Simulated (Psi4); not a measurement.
# HNC (hydrogen isocyanide): CAM-B3LYP/aug-cc-pVTZ

What is the vertical electron affinity of HNC (hydrogen isocyanide) at CAM-B3LYP/aug-cc-pVTZ? 

The calculation is run with Psi4 1.11.

**What was measured.**

From NIST CCCBDB, for the gas: dipole moment 3.05 D.

The runs below are set against these values where they give the same quantity.

**1. The system as given**

HNC has 3 atoms, charge 0, and is taken as a singlet. As SMILES, `[C-]#[NH+]`. The shape is that of a PBE0-D4/def2-TZVP optimisation.

Bond lengths: C1–N2 1.163 Å, N2–H3 0.997 Å. Angles: C1–N2–H3 180.0°.

**2. Energy and forces at CAM-B3LYP/aug-cc-pVTZ**

Input file input.inp:

```
memory 2.2 GB

molecule m {
  0 1
  C     -0.623470     0.883520    -0.241540
  N      0.031410    -0.044070     0.012200
  H      0.592060    -0.839450     0.229340
  symmetry c1
}

set {
  basis aug-cc-pVTZ
  puream true
  e_convergence 1e-09
  d_convergence 1e-08
  scf_type pk
  dft_radial_points 99
  dft_spherical_points 590
}

energy_value, wavefunction = gradient("cam-b3lyp", return_wfn=True)
oeprop(wavefunction, "MAYER_INDICES", "LOWDIN_CHARGES", "MULLIKEN_CHARGES")
```

Run with:

```console
$ psi4 -n 1 input.inp input.out
```

input.out, shortened:

```text
[...]
  Running in c1 symmetry.
[...]
  Nuclear repulsion =   24.287414571477516
[...]
  Multiplicity = 1
[...]
  Nalpha       = 7
  Nbeta        = 7
[...]
    Number of basis functions: 115
[...]
   @RKS iter   1:   -93.28549755615511   -5.90586e-01   4.62032e-03 DIIS/ADIIS
[...]
   @RKS iter   9:   -93.39371836332643   -1.34293e-11   2.09867e-09 DIIS
[...]
    Orbital Energies [Eh]
    ---------------------
    Doubly Occupied:
       1A    -14.438132     2A    -10.308428     3A     -1.040642
       4A     -0.747561     5A     -0.456211     6A     -0.456211
       7A     -0.395852
[...]
  @RKS Final Energy:   -93.39371836332643
   => Energetics <=
    Nuclear Repulsion Energy =             24.2874145714775160
    One-Electron Energy =                -173.3939881714405544
    Two-Electron Energy =                  64.8831110905469188
    DFT Exchange-Correlation Energy =      -9.1702558539103123
    Empirical Dispersion Energy =           0.0000000000000000
    VV10 Nonlocal Energy =                  0.0000000000000000
    Total Energy =                        -93.3937183633264283
[...]
 Multipole Moments:
 ------------------------------------------------------------------------------------
     Multipole            Electronic (a.u.)      Nuclear  (a.u.)        Total (a.u.)
 ------------------------------------------------------------------------------------
 L = 1.  Multiply by 2.5417464519 to convert [e a0] to [Debye]
 Dipole X            :         -0.1035477            0.8312849            0.7277372
 Dipole Y            :          0.1377018           -1.1052905           -0.9675887
 Dipole Z            :          0.0000000            0.0000000            0.0000000
 Magnitude           :                                                    1.2107144
[...]
  -Total Gradient:
     Atom            X                  Y                   Z
    ------   -----------------  -----------------  -----------------
       1       -0.005805610815     0.007696613272     0.000000000000
       2        0.005535101310    -0.007319973535    -0.000000000000
       3        0.000270755535    -0.000376961041    -0.000000000000
[...]
  Mulliken Charges: (a.u.)
   Center  Symbol    Alpha    Beta     Spin     Total
       1     C     3.17282  3.17282  0.00000 -0.34563
       2     N     3.45145  3.45145  0.00000  0.09709
       3     H     0.37573  0.37573  0.00000  0.24854
   Total alpha =  7.00000, Total beta =  7.00000, Total charge =  0.00000
  Lowdin Charges: (a.u.)
   Center  Symbol    Alpha    Beta     Spin     Total
       1     C     2.99198  2.99198  0.00000  0.01604
       2     N     3.30855  3.30855  0.00000  0.38290
       3     H     0.69947  0.69947  0.00000 -0.39894
[...]
```

Wall time 27 s (1 thread of Intel Xeon Platinum 8488C (Sapphire Rapids), shared host); peak memory 0.92 GiB.

**3. The doublet anion: the energy at UCAM-B3LYP/aug-cc-pVTZ**

Input file chn.json:

```json
{
  "schema_name": "qcschema_input",
  "schema_version": 1,
  "molecule": {
    "schema_name": "qcschema_molecule",
    "schema_version": 2,
    "symbols": ["C", "N", "H"],
    "geometry": [-1.17818755, 1.66961083, -0.45644445, 0.0593563, -0.08328023, 0.02305466, 1.11883125, -1.5863306, 0.43338979],
    "molecular_charge": -1,
    "molecular_multiplicity": 2,
    "fix_symmetry": "c1"
  },
  "driver": "energy",
  "model": {
    "method": "cam-b3lyp",
    "basis": "aug-cc-pVTZ"
  },
  "keywords": {
    "reference": "uks",
    "puream": true,
    "e_convergence": 1e-09,
    "d_convergence": 1e-08,
    "scf_type": "pk",
    "dft_radial_points": 99,
    "dft_spherical_points": 590,
    "maxiter": 100
  }
}
```

Run with:

```console
$ psi4 --qcschema chn.json -n 1 --memory 2200MB
```

stdout, shortened:

```text
[...]
  Running in c1 symmetry.
[...]
  Nuclear repulsion =   24.287414512054756
[...]
  Multiplicity = 2
[...]
  Nalpha       = 8
  Nbeta        = 7
[...]
    Number of basis functions: 115
[...]
   @UKS iter   1:   -92.97305385179722   -2.78143e-01   6.98051e-03 DIIS/ADIIS
[...]
   @UKS iter  14:   -93.37906486469677   -2.21405e-11   5.78743e-09 DIIS
[...]
   @S^2 Observed:                7.500480078E-01
[...]
    Orbital Energies [Eh]
    ---------------------
    Alpha Occupied:
       1A    -14.298961     2A    -10.170694     3A     -0.901180
       4A     -0.600761     5A     -0.317917     6A     -0.317917
       7A     -0.269520     8A      0.033098
    Alpha Virtual:
       9A      0.155753    10A      0.155753    11A      0.157779
      12A      0.195227    13A      0.196354    14A      0.196355
      15A      0.210415    16A      0.240029    17A      0.240029
      18A      0.321876    19A      0.372468    20A      0.376412
      21A      0.376412    22A      0.402667    23A      0.402667
      24A      0.450923    25A      0.487433    26A      0.490717
[...]
  @UKS Final Energy:   -93.37906486469677
   => Energetics <=
    Nuclear Repulsion Energy =             24.2874145120547560
    One-Electron Energy =                -175.3136998445704080
    Two-Electron Energy =                  66.8528211390538303
    DFT Exchange-Correlation Energy =      -9.2056006712349578
    Empirical Dispersion Energy =           0.0000000000000000
    VV10 Nonlocal Energy =                  0.0000000000000000
    Total Energy =                        -93.3790648646967725
  UHF NO Occupations:
  HONO-2 :    6  A 1.9999953
  HONO-1 :    7  A 1.9999877
[...]
 Multipole Moments:
 ------------------------------------------------------------------------------------
     Multipole            Electronic (a.u.)      Nuclear  (a.u.)        Total (a.u.)
 ------------------------------------------------------------------------------------
 L = 1.  Multiply by 2.5417464519 to convert [e a0] to [Debye]
 Dipole X            :         -3.0558918            0.8312849           -2.2246069
 Dipole Y            :          4.0647441           -1.1052905            2.9594536
 Dipole Z            :          0.0000000           -0.0000000            0.0000000
 Magnitude           :                                                    3.7023292
[...]
```

The result, in JSON:

```text
{
 "driver": "energy",
 "model": {
  "method": "cam-b3lyp",
  "basis": "aug-cc-pVTZ"
 },
 "success": true,
 "return_result": -93.37906486469677,
 "properties": {
  "calcinfo_nbasis": 115,
  "calcinfo_nmo": 115,
  "calcinfo_nalpha": 8,
  "calcinfo_nbeta": 7,
  "calcinfo_natom": 3,
  "nuclear_repulsion_energy": 24.287414512054756,
  "return_energy": -93.37906486469677,
  "scf_one_electron_energy": -175.3136998445704,
  "scf_two_electron_energy": 66.85282113905383,
  "scf_xc_energy": -9.205600671234958,
  "scf_dipole_moment": [-2.2246068621414157, 2.9594535734481697, 2.2434512767581775e-11],
  "scf_total_energy": -93.37906486469677,
  "scf_iterations": 14
 }
}
```

Run time: 26 s. Hardware: 1 thread of Intel Xeon Platinum 8488C (Sapphire Rapids), shared host; peak memory 0.92 GiB.

**4. Outcome**

At CAM-B3LYP/aug-cc-pVTZ:

```
                                         quantity         value
                        singlet HNC: total energy  -93.39372 Eh
                       singlet HNC: dipole moment        3.08 D
                         singlet HNC: HOMO energy     -10.77 eV
                         singlet HNC: LUMO energy       0.09 eV
                       singlet HNC: HOMO–LUMO gap      10.86 eV
            singlet HNC: largest force on an atom    0.496 eV/Å
                      doublet anion: total energy  -93.37906 Eh
doublet anion: HOMO energy (highest over α and β)       0.90 eV
 doublet anion: LUMO energy (lowest over α and β)       3.18 eV
                              doublet anion: ⟨S²⟩         0.750
vertical electron affinity (to the doublet anion)     -0.399 eV
```

The anion lies 0.40 eV (38.5 kJ/mol) above the neutral: the electron isn't bound at this level, and such a value depends on the basis. The largest force (singlet HNC) is 0.50 eV/Å: the shape isn't a stationary point for this species at this level. Mulliken charges (singlet HNC) run from -0.35 on C1 to +0.25 on H3; in a basis this large or diffuse they mean little. At CAM-B3LYP/aug-cc-pVTZ: The measured dipole moment is 3.05 D (NIST CCCBDB); the computed value is 0.03 D (0.9 %) too high. The HOMO (doublet anion) lies at positive energy, 0.90 eV, from the functional's self-interaction, a short basis or an electron that isn't bound; only total energies against the neutral tell.
